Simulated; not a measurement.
SnTe (rock salt): measured values beside static-lattice DFT from the program (plane waves, PAW), each functional on its own relaxed cell.

Basis and source of the measured values:
- a, V: room temperature; as given in Ayanesh Maiti, Ankita Singh, Kartik K. Iyer et al., Applied Physics Letters (2022), arXiv:2109.01420
- B₀, K_Hill, G_Hill: temperature not stated; as given in Cormac Toher, Corey Oses, Jose J. Plata et al., Physical Review Materials (2017), arXiv:1611.05714
- gap: bulk gap, ARPES or transport; rounded; 0 K or low temperature; 4 K; as given in Yoichi Ando, Journal of the Physical Society of Japan (2013), arXiv:1304.5693
- C11, C12, C44: temperature not stated; as given in arXiv:1811.08464
- ΔH_f: room temperature; 298 K; as given in Amanda Wang, Ryan Kingsbury, Matthew McDermott et al., Scientific Reports (2021), doi:10.1038/s41598-021-94550-5

| quantity | measured | r²SCAN |
|---|---|---|
| a (Å) | 6.316 | 6.376 |
| V (Å³/atom) | 31.50 | 32.40 |
| B₀ (GPa) | 37.8 | 43.8 |
| gap (eV) | 0.30 | 0.14 |
| K_Hill (GPa) | 37.8 | 44.5 |
| G_Hill (GPa) | 20.8 | 30.5 |
| C11 (GPa) | 109 | 126 |
| C12 (GPa) | 2.1 | 3.7 |
| C44 (GPa) | 9.7 | 18.4 |
| ΔH_f (eV/atom) | -0.31 | -0.26 |
| gap with spin–orbit coupling (eV) | 0.30 | 0.09 |

Where the basis is not the static lattice, differences also hold thermal and zero-point effects, which the calculations leave out.

Unstable at this level: SnTe, rock salt. The cell was relaxed under the symmetry of its start. Spin–orbit coupling is left out wherever it is not named.

Potentials: the earlier of the program's two PAW sets. The files were generated under PBE; for other functionals the program regenerates the frozen cores, and for LDA and PBEsol the local potential too.

The program is a plane-wave DFT code.

Formation energies count from the lowest solids of the elements computed at the same level, not from gases.
